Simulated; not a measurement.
In DFT-PBEsol with PAW potentials, KCl in the rock salt structure (Fm-3m) relaxes to a = 6.243 Å. K has 6 nearest neighbours from 3.12 Å (octahedral); Cl has 6 nearest neighbours from 3.12 Å (octahedral). Its formation energy from the elements is -1.95 eV/atom, with no fitted shifts.

The Kohn–Sham gap is 5.10 eV (direct). The valence maximum lies at Γ and the conduction minimum at Γ. The screened hybrid HSE06 puts the gap at 6.59 eV. Electrons at the band edge weigh 0.43 mₑ (isotropic).

An equation-of-state fit gives a bulk modulus of 18.4 GPa. The relaxed-ion elastic constants in GPa are C11 = 43.1, C12 = 6.1, C44 = 6.5. The elastic constants imply a Debye temperature near 235 K. Perturbation theory gives ε∞ = 2.38. Born charges are K +1.12, Cl -1.12 e.

Measured, for comparison: gap (eV) 8.50 [temperature not stated; as given in David Koller, Peter Blaha, Fabien Tran, Journal of Physics Condensed Matter (2013), arXiv:1304.4470] against 5.10; HSE06 6.59; a (Å) 6.248 [0 K or low temperature; as given in Klaus Doll, Hermann Stoll, Physical review. B, Condensed matter (1997), arXiv:cond-mat/9707218] against 6.243; B₀ (GPa) 19.7 [0 K or low temperature; 4 K; as given in Klaus Doll, Hermann Stoll, Physical review. B, Condensed matter (1997), arXiv:cond-mat/9707218] against 18.4. The calculation is for a static lattice.

Symmetry was held in the PBEsol relaxation. The references are the lowest solids computed at this level, not always the standard phases (solids in place of the gases).

Potentials: the later of the program's two PAW sets.
